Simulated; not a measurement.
**CHB (triplet): wave-function methods side by side at distance B1–C2 = 3.626 Å, cc-pVDZ**

How much of the correlation energy of CHB (triplet) does each wave-function method recover here?

Program: an electronic-structure code, Gaussian basis. Level of theory: cc-pVDZ, core rule «outside noble gas», up to 2 orbitals frozen. These are calculated values, not measurements.

To be run: UHF; CCSD(T) on ROHF; CCSD(T) on UHF; BCCD(T) on ROHF; CISD; CCSDT(Q) on ROHF; CCSDT(Q) on UHF; CASSCF and MRCISD+Q, 4 electrons in 4 orbitals; CASSCF and NEVPT2, 4 electrons in 4 orbitals; CASSCF and MRCISD+Q, 8 electrons in 9 orbitals; CASSCF and NEVPT2, 8 electrons in 9 orbitals.

12 further runs of the same task are left out: 1 for a known fault of the program, 8 that didn't finish, 3 set aside as unsound or not needed.

### Step 1. The geometry

The geometry derives from a PBE0/def2-TZVP stationary point (not a proven minimum). One bond is set to the value named and the two fragments are kept rigid.

3 atoms, charge 0, spin multiplicity 3.

Atoms are counted from 1 here; the program's logs count them from 0.

Bond lengths: C2–H3 1.071 Å.

In the tables R marks a restricted open-shell determinant and U an unrestricted one; 'pair' is the active space of 4 electrons in 4 orbitals; 'valence' is the active space of 8 electrons in 9 orbitals; energies count from the table's Hartree-Fock row.

### Step 2. UHF

File in.yaml:

```yaml
crystal:
  periodic: [false, false, false]
  atoms:
    - {symbol: B, position_ang: [0.000000, 0.000000, 2.774267]}
    - {symbol: C, position_ang: [0.000000, 0.000000, -0.851733]}
    - {symbol: H, position_ang: [0.000000, 0.000000, -1.922535]}
basis:
  gaussian: {orbitals: cc-pVDZ}
magnetization: {spin_polarized: true, initial_magnetization: 2}
hamiltonian: {xc: hf}
output: {orbitals: {seedname: orbitals}}
```

Command:

```bash
$ dft run in.yaml --threads 1 --pin off --events-out ev --progress --plain --max-ram 2393MiB
```

Output:

```text
Functional definition: HF
  name "HF"
  cite "Fock, Z. Phys. 61, 126 (1930) doi:10.1007/BF01340294"
  parent pbe
  exchange = exact_x
  correlation = 0
310 factors; integrals over basis functions are off by at most 7.5e-4 eV
mean field evaluation 1: about -1703.6200 eV, gradient 1.4e1 eV
mean field evaluation 2: about -1703.6202 eV, gradient 1.4e1 eV
mean field evaluation 4: about -1705.5478 eV, gradient 5.4e0 eV
mean field evaluation 8: about -1705.7943 eV, gradient 3.7e0 eV
mean field evaluation 16: about -1709.2111 eV, gradient 3.8e-4 eV
mean field evaluation 32: about -1706.6538 eV, gradient 3.4e0 eV
mean field evaluation 64: about -1702.8350 eV, gradient 9.4e0 eV
mean field evaluation 96: about -1708.8421 eV, gradient 2.7e0 eV
mean field evaluation 128: about -1706.9204 eV, gradient 8.1e-1 eV
mean field evaluation 160: about -1705.7106 eV, gradient 4.4e0 eV
mean field -1709.21087922 eV, -62.8123412665 hartree, gradient 4.1e-6 eV, S^2 2.989610; 5 other end points of the search recorded, 0 dependent functions left out
reference -1709.21087922 eV, -62.8123412665 hartree; 7, 5 occupied and 26, 28 virtual orbitals, 310 factors
Total energy: -1709.21087922 eV, -62.8123412665 hartree
```

Run time: 0.3 s. Hardware: 1 thread of Arm Neoverse V2, shared host.

From the report: ⟨S²⟩ of the determinant 2.990 (pure triplet: 2.00). The determinant is far from a pure spin state, so its energy mixes those of several spin states (harmless only where they are near-degenerate, as at dissociation).

### Step 3. CCSD(T) on ROHF

Edit in.yaml of step 2 so:

```diff
@@ -8,4 +8,4 @@
   gaussian: {orbitals: cc-pVDZ}
-magnetization: {spin_polarized: true, initial_magnetization: 2}
-hamiltonian: {xc: hf}
-output: {orbitals: {seedname: orbitals}}
+magnetization: {spin_polarized: false, initial_magnetization: 2}
+correlation: {method: ccsd_t, electrons: outside_noble_gas}
+output: {forces: true}
```

Launched as before.

Output, shortened:

```text
Functional definition: HF
  name "HF"
  cite "Fock, Z. Phys. 61, 126 (1930) doi:10.1007/BF01340294"
  parent pbe
[...]
310 factors; integrals over basis functions are off by at most 7.5e-4 eV
[...]
mean field -1708.75888827 eV, -62.7957309055 hartree, gradient 1.5e-6 eV, S^2 2.000000; 23 other end points of the search recorded, 0 dependent functions left out
[...]
determinant -1708.75888827 eV, -62.7957309055 hartree, with singles and doubles -1713.38770241 eV, -62.9658366878 hartree
determinant -1708.74507984 eV, -62.7952234550 hartree, with singles and doubles -1713.37435270 eV, -62.9653460948 hartree
determinant -1708.60038084 eV, -62.7899058648 hartree, with singles and doubles -1713.25250360 eV, -62.9608682230 hartree
determinant -1705.78518138 eV, -62.6864491932 hartree, with singles and doubles -1711.87496568 eV, -62.9102446382 hartree
[...]
unrestricted determinant -1709.21087922 eV, -62.8123412665 hartree, S^2 2.9896
2 core orbitals not correlated: weight in the atoms' cores, before any rotation towards them, 1.000 or more for the frozen orbitals, at most 0.000 for the correlated occupied ones
reference -1708.75888827 eV, -62.7957309055 hartree; 5, 3 occupied and 26, 28 virtual orbitals, 310 factors
second order -3.21478236 eV of doubles, -0.12769906 eV of singles
cycle   1  -4.62854879 eV  change   -7.7e-6 eV  update   5.4e-6
[...]
cycle   3  -4.62855350 eV  change    1.5e-8 eV  update   1.1e-8
perturbative correction -0.07654075 eV, -0.0028128206 hartree
[...]
Total energy: -1713.46398252 eV, -62.9686399299 hartree
Atom 0 at     0.000000     0.000000     2.774267 Å, force     0.000000    -0.000000    -0.066362 eV/Å
Atom 1 at     0.000000     0.000000    -0.851733 Å, force     0.000000    -0.000000     2.469093 eV/Å
Atom 2 at     0.000000     0.000000    -1.922535 Å, force     0.000000     0.000000    -2.402732 eV/Å
Dipole moment:     0.000000    -0.000000    -0.373208 e Å
```

Wall time 4.1 s (1 thread of Arm Neoverse V2, shared host).

From the report: correlation -4.7051 eV; T1 0.018; largest double amplitude 0.10.

### Step 4. CCSD(T) on UHF

Edit in.yaml of step 3 so:

```diff
@@ -8,3 +8,3 @@
   gaussian: {orbitals: cc-pVDZ}
-magnetization: {spin_polarized: false, initial_magnetization: 2}
+magnetization: {spin_polarized: true, initial_magnetization: 2}
 correlation: {method: ccsd_t, electrons: outside_noble_gas}
```

Launched as before.

Output, shortened:

```text
Functional definition: HF
  name "HF"
  cite "Fock, Z. Phys. 61, 126 (1930) doi:10.1007/BF01340294"
  parent pbe
[...]
310 factors; integrals over basis functions are off by at most 7.5e-4 eV
[...]
mean field -1709.21087922 eV, -62.8123412665 hartree, gradient 1.6e-6 eV, S^2 2.989610; 32 other end points of the search recorded, 0 dependent functions left out
determinant -1709.21087922 eV, -62.8123412665 hartree, with singles and doubles -1712.92187438 eV, -62.9487178235 hartree
determinant -1709.16780247 eV, -62.8107582253 hartree, with singles and doubles -1712.85124084 eV, -62.9461220886 hartree
determinant -1709.03839102 eV, -62.8060024421 hartree, with singles and doubles -1713.32986305 eV, -62.9637111303 hartree
determinant -1708.95480021 eV, -62.8029305364 hartree, with singles and doubles -1713.39196396 eV, -62.9659932966 hartree
[...]
determinant -1708.79806676 eV, -62.7971706884 hartree, with singles and doubles -1713.25742888 eV, -62.9610492238 hartree
2 core orbitals not correlated: weight in the atoms' cores, before any rotation towards them, 1.000 or more for the frozen orbitals, at most 0.000 for the correlated occupied ones
reference -1708.95480021 eV, -62.8029305364 hartree; 5, 3 occupied and 26, 28 virtual orbitals, 310 factors
second order -3.14798892 eV of doubles, -0.00000000 eV of singles
cycle   1  -4.43695392 eV  change   -2.3e-6 eV  update   2.5e-6
[...]
cycle   4  -4.43695623 eV  change    3.0e-7 eV  update   9.6e-7
perturbative correction -0.07316524 eV, -0.0026887731 hartree
[...]
Total energy: -1713.46492168 eV, -62.9686744434 hartree
Atom 0 at     0.000000     0.000000     2.774267 Å, force    -0.000000     0.000000    -0.066084 eV/Å
Atom 1 at     0.000000     0.000000    -0.851733 Å, force    -0.000000     0.000000     2.468574 eV/Å
Atom 2 at     0.000000     0.000000    -1.922535 Å, force    -0.000000    -0.000000    -2.402490 eV/Å
Dipole moment:     0.000000    -0.000000    -0.373102 e Å
```

Run time: 6 s. Hardware: 1 thread of Arm Neoverse V2, shared host.

From the report: ⟨S²⟩ of the determinant 2.017 (pure triplet: 2.00); correlation -4.5101 eV; T1 0.012; largest double amplitude 0.10.

### Step 5. BCCD(T) on ROHF

Edit in.yaml of step 4 so:

```diff
@@ -8,4 +8,3 @@
   gaussian: {orbitals: cc-pVDZ}
-magnetization: {spin_polarized: true, initial_magnetization: 2}
-correlation: {method: ccsd_t, electrons: outside_noble_gas}
-output: {forces: true}
+magnetization: {spin_polarized: false, initial_magnetization: 2}
+correlation: {method: bccd_t, electrons: outside_noble_gas}
```

The command is unchanged.

Output, shortened:

```text
Functional definition: HF
  name "HF"
  cite "Fock, Z. Phys. 61, 126 (1930) doi:10.1007/BF01340294"
  parent pbe
[...]
310 factors; integrals over basis functions are off by at most 7.5e-4 eV
[...]
mean field -1708.75888827 eV, -62.7957309055 hartree, gradient 1.5e-6 eV, S^2 2.000000; 23 other end points of the search recorded, 0 dependent functions left out
[...]
determinant -1708.75888827 eV, -62.7957309055 hartree, with singles and doubles -1713.38770241 eV, -62.9658366878 hartree
determinant -1708.74507984 eV, -62.7952234550 hartree, with singles and doubles -1713.37435270 eV, -62.9653460948 hartree
determinant -1708.60038084 eV, -62.7899058648 hartree, with singles and doubles -1713.25250360 eV, -62.9608682230 hartree
determinant -1705.78518138 eV, -62.6864491932 hartree, with singles and doubles -1711.87496568 eV, -62.9102446382 hartree
[...]
determinant -1708.75888827 eV, -62.7957309055 hartree, with singles and doubles -1713.38742938 eV, -62.9658266541 hartree
determinant -1708.74507984 eV, -62.7952234550 hartree, with singles and doubles -1713.37406022 eV, -62.9653353464 hartree
determinant -1708.60038084 eV, -62.7899058648 hartree, with singles and doubles -1713.25285127 eV, -62.9608809996 hartree
unrestricted determinant -1709.21087922 eV, -62.8123412665 hartree, S^2 2.9896
2 core orbitals not correlated: weight in the atoms' cores, before any rotation towards them, 1.000 or more for the frozen orbitals, at most 0.000 for the correlated occupied ones
reference -1708.75888827 eV, -62.7957309055 hartree; 5, 3 occupied and 26, 28 virtual orbitals, 310 factors
second order -3.21478236 eV of doubles, -0.12769906 eV of singles
cycle   1  -4.63212724 eV  change   -3.6e-3 eV  update   1.6e-3
[...]
cycle   9  -4.63026094 eV  change    3.3e-6 eV  update   7.6e-6
perturbative correction -0.07473655 eV, -0.0027465175 hartree
Total energy: -1713.46388576 eV, -62.9686363742 hartree
```

Run time: 3 s. Hardware: 1 thread of Arm Neoverse V2, shared host.

From the report: correlation -4.7050 eV; largest double amplitude 0.10.

### Step 6. CISD

Edit in.yaml of step 5 so:

```diff
@@ -9,2 +9,2 @@
 magnetization: {spin_polarized: false, initial_magnetization: 2}
-correlation: {method: bccd_t, electrons: outside_noble_gas}
+correlation: {active_space: {ras: {orbitals: [3, 2, 26], electrons: 8, max_holes: 2, max_particles: 2}, fixed_orbitals: true}}
```

Same command.

Output, shortened:

```text
Functional definition: HF
  name "HF"
  cite "Fock, Z. Phys. 61, 126 (1930) doi:10.1007/BF01340294"
  parent pbe
[...]
310 factors; integrals over basis functions are off by at most 7.5e-4 eV
[...]
mean field -1708.75888827 eV, -62.7957309055 hartree, gradient 1.5e-6 eV, S^2 2.000000; 22 other end points of the search recorded, 0 dependent functions left out
reference -1708.75888827 eV, -62.7957309055 hartree; 7, 5 occupied and 26, 28 virtual orbitals, 310 factors
state -1713.06804405 eV, -62.9540894594 hartree
Total energy: -1713.06804405 eV, -62.9540894594 hartree
```

Run time: 1.1 s. Hardware: 1 thread of Arm Neoverse V2, shared host.

From the report: 14,768 determinants.

### Step 7. CCSDT(Q) on ROHF

Edit in.yaml of step 6 so:

```diff
@@ -9,2 +9,2 @@
 magnetization: {spin_polarized: false, initial_magnetization: 2}
-correlation: {active_space: {ras: {orbitals: [3, 2, 26], electrons: 8, max_holes: 2, max_particles: 2}, fixed_orbitals: true}}
+correlation: {method: ccsdt_q, electrons: outside_noble_gas}
```

Launched as before.

Output, shortened:

```text
Functional definition: HF
  name "HF"
  cite "Fock, Z. Phys. 61, 126 (1930) doi:10.1007/BF01340294"
  parent pbe
[...]
560 factors; integrals over basis functions are off by at most 2.2e-7 eV
[...]
mean field -1708.75892755 eV, -62.7957323489 hartree, gradient 1.3e-6 eV, S^2 2.000000; 22 other end points of the search recorded, 0 dependent functions left out
[...]
determinant -1708.75892755 eV, -62.7957323489 hartree, with singles and doubles -1713.38774695 eV, -62.9658383245 hartree
determinant -1708.74512261 eV, -62.7952250268 hartree, with singles and doubles -1713.37440036 eV, -62.9653478463 hartree
determinant -1708.60041155 eV, -62.7899069934 hartree, with singles and doubles -1713.25254072 eV, -62.9608695873 hartree
determinant -1705.78520861 eV, -62.6864501936 hartree, with singles and doubles -1711.87491489 eV, -62.9102427717 hartree
[...]
determinant -1708.75892755 eV, -62.7957323489 hartree, with singles and doubles -1713.38747379 eV, -62.9658282862 hartree
determinant -1708.74512261 eV, -62.7952250268 hartree, with singles and doubles -1713.37410746 eV, -62.9653370826 hartree
determinant -1708.60041155 eV, -62.7899069934 hartree, with singles and doubles -1713.25288735 eV, -62.9608823255 hartree
[...]
unrestricted determinant -1709.21089940 eV, -62.8123420081 hartree, S^2 2.9896
2 core orbitals not correlated: weight in the atoms' cores, before any rotation towards them, 1.000 or more for the frozen orbitals, at most 0.000 for the correlated occupied ones
reference -1708.75892755 eV, -62.7957323489 hartree; 5, 3 occupied and 26, 28 virtual orbitals, 560 factors
second order -3.21479809 eV of doubles, -0.12769790 eV of singles
cycle   1  -4.16885334 eV  change   -8.2e-1 eV  update   8.1e-2
[...]
cycle  79  -4.73119561 eV  change    2.0e-7 eV  update   7.8e-7
perturbative correction -0.00258623 eV, -0.0000950422 hartree
Total energy: -1713.49270939 eV, -62.9696956229 hartree
```

Wall time 12 s (1 thread of Arm Neoverse V2, shared host).

From the report: correlation -4.7338 eV; T1 0.019; largest double amplitude 0.10.

### Step 8. CCSDT(Q) on UHF

Edit in.yaml of step 7 so:

```diff
@@ -8,3 +8,3 @@
   gaussian: {orbitals: cc-pVDZ}
-magnetization: {spin_polarized: false, initial_magnetization: 2}
+magnetization: {spin_polarized: true, initial_magnetization: 2}
 correlation: {method: ccsdt_q, electrons: outside_noble_gas}
```

The command is unchanged.

Output, shortened:

```text
Functional definition: HF
  name "HF"
  cite "Fock, Z. Phys. 61, 126 (1930) doi:10.1007/BF01340294"
  parent pbe
[...]
560 factors; integrals over basis functions are off by at most 2.2e-7 eV
[...]
mean field -1709.21089940 eV, -62.8123420081 hartree, gradient 1.6e-6 eV, S^2 2.989610; 33 other end points of the search recorded, 0 dependent functions left out
determinant -1709.21089940 eV, -62.8123420081 hartree, with singles and doubles -1712.92188398 eV, -62.9487181763 hartree
determinant -1709.16782408 eV, -62.8107590192 hartree, with singles and doubles -1712.85125346 eV, -62.9461225522 hartree
determinant -1709.03843061 eV, -62.8060038970 hartree, with singles and doubles -1713.32990657 eV, -62.9637127296 hartree
determinant -1709.02749154 eV, -62.8056018936 hartree, with singles and doubles -1713.31559294 eV, -62.9631867136 hartree
[...]
determinant -1708.95483794 eV, -62.8029319231 hartree, with singles and doubles -1713.39179591 eV, -62.9659871210 hartree
determinant -1708.94163253 eV, -62.8024466333 hartree, with singles and doubles -1713.37844347 eV, -62.9654964280 hartree
determinant -1708.91479980 eV, -62.8014605485 hartree, with singles and doubles -1713.24500279 eV, -62.9605925735 hartree
determinant -1708.79809681 eV, -62.7971717928 hartree, with singles and doubles -1713.25746447 eV, -62.9610505318 hartree
2 core orbitals not correlated: weight in the atoms' cores, before any rotation towards them, 1.000 or more for the frozen orbitals, at most 0.000 for the correlated occupied ones
reference -1708.95483794 eV, -62.8029319231 hartree; 5, 3 occupied and 26, 28 virtual orbitals, 560 factors
second order -3.14800395 eV of doubles, -0.00000000 eV of singles
cycle   1  -3.95375809 eV  change   -8.1e-1 eV  update   8.2e-2
[...]
cycle  94  -4.53590345 eV  change   -1.1e-7 eV  update   7.6e-7
perturbative correction -0.00251123 eV, -0.0000922861 hartree
Total energy: -1713.49325262 eV, -62.9697155863 hartree
```

Run time: 17 s. Hardware: 1 thread of Arm Neoverse V2, shared host.

From the report: ⟨S²⟩ of the determinant 2.017 (pure triplet: 2.00); correlation -4.5384 eV; T1 0.014; largest double amplitude 0.10.

### Step 9. CASSCF and MRCISD+Q, 4 electrons in 4 orbitals

Edit in.yaml of step 8 so:

```diff
@@ -8,3 +8,3 @@
   gaussian: {orbitals: cc-pVDZ}
-magnetization: {spin_polarized: true, initial_magnetization: 2}
-correlation: {method: ccsdt_q, electrons: outside_noble_gas}
+magnetization: {spin_polarized: false, initial_magnetization: 2}
+correlation: {method: fic_mrcisd_q, electrons: outside_noble_gas, active_space: {window: {electrons: 4, orbitals: 4}}}
```

Launched as before.

Output, shortened:

```text
Functional definition: HF
  name "HF"
  cite "Fock, Z. Phys. 61, 126 (1930) doi:10.1007/BF01340294"
  parent pbe
[...]
310 factors; integrals over basis functions are off by at most 7.5e-4 eV
[...]
mean field -1708.75888827 eV, -62.7957309055 hartree, gradient 1.5e-6 eV, S^2 2.000000; 22 other end points of the search recorded, 0 dependent functions left out
reference -1708.75888827 eV, -62.7957309055 hartree; 7, 5 occupied and 26, 28 virtual orbitals, 310 factors
state -1709.33599657 eV, -62.8169392444 hartree
contracted CI cycle   1: correlation 0.00000000 eV, 0.0000000000 hartree, residual 1.44e1 eV
contracted CI cycle   2: correlation -3.68179293 eV, -0.1353033944 hartree, residual 2.57e0 eV
contracted CI cycle   3: correlation -3.83006560 eV, -0.1407523147 hartree, residual 7.25e-1 eV
contracted CI cycle   4: correlation -3.84094768 eV, -0.1411522237 hartree, residual 2.04e-1 eV
[...]
contracted CI cycle   3: correlation -3.61444481 eV, -0.1328283967 hartree, residual 7.33e-1 eV
contracted CI cycle   4: correlation -3.62641923 eV, -0.1332684487 hartree, residual 2.46e-1 eV
contracted CI cycle   5: correlation -3.62769101 eV, -0.1333151855 hartree, residual 7.81e-2 eV
contracted CI cycle   6: correlation -3.62783246 eV, -0.1333203840 hartree, residual 3.01e-2 eV
contracted CI cycle   7: correlation -3.62785884 eV, -0.1333213534 hartree, residual 1.51e-2 eV
contracted CI cycle   8: correlation -3.62786475 eV, -0.1333215705 hartree, residual 5.55e-3 eV
contracted CI cycle   9: correlation -3.62786552 eV, -0.1333215989 hartree, residual 2.06e-3 eV
contracted CI cycle  10: correlation -3.62786567 eV, -0.1333216042 hartree, residual 1.19e-3 eV
state -1709.10430025 eV, -62.8084245616 hartree; corrected -1713.08107076 eV, -62.9545681824 hartree
state -1709.33599657 eV, -62.8169392444 hartree; corrected -1713.55047380 eV, -62.9718184260 hartree
[...]
Total energy: -1713.55047380 eV, -62.9718184260 hartree
```

It took 2.1 s on 1 thread of Arm Neoverse V2, shared host.

From the report: 8 determinants; active occupations 1.94, 1.00, 1.00, 0.06.

### Step 10. CASSCF and NEVPT2, 4 electrons in 4 orbitals

Edit in.yaml of step 9 so:

```diff
@@ -9,2 +9,2 @@
 magnetization: {spin_polarized: false, initial_magnetization: 2}
-correlation: {method: fic_mrcisd_q, electrons: outside_noble_gas, active_space: {window: {electrons: 4, orbitals: 4}}}
+correlation: {method: sc_nevpt2, electrons: outside_noble_gas, active_space: {window: {electrons: 4, orbitals: 4}}}
```

The command is unchanged.

Output, shortened:

```text
Functional definition: HF
  name "HF"
  cite "Fock, Z. Phys. 61, 126 (1930) doi:10.1007/BF01340294"
  parent pbe
[...]
310 factors; integrals over basis functions are off by at most 7.5e-4 eV
[...]
mean field -1708.75888827 eV, -62.7957309055 hartree, gradient 1.5e-6 eV, S^2 2.000000; 22 other end points of the search recorded, 0 dependent functions left out
reference -1708.75888827 eV, -62.7957309055 hartree; 7, 5 occupied and 26, 28 virtual orbitals, 310 factors
state -1709.33599657 eV, -62.8169392444 hartree
state -1709.33599657 eV, -62.8169392444 hartree; corrected -1712.29664944 eV, -62.9257412305 hartree
state -1709.26206932 eV, -62.8142224680 hartree
state -1709.26206932 eV, -62.8142224680 hartree; corrected -1712.24572153 eV, -62.9238696643 hartree
state -1709.33599657 eV, -62.8169392444 hartree; corrected -1712.29664944 eV, -62.9257412305 hartree
state -1709.10430025 eV, -62.8084245616 hartree
state -1709.10430025 eV, -62.8084245616 hartree; corrected -1711.87784838 eV, -62.9103505756 hartree
state -1709.33599657 eV, -62.8169392444 hartree; corrected -1712.29664944 eV, -62.9257412305 hartree
[...]
Total energy: -1712.29664944 eV, -62.9257412305 hartree
```

Wall time 1.4 s (1 thread of Arm Neoverse V2, shared host).

From the report: 8 determinants; active occupations 1.94, 1.00, 1.00, 0.06.

[end of part 1 of 2]
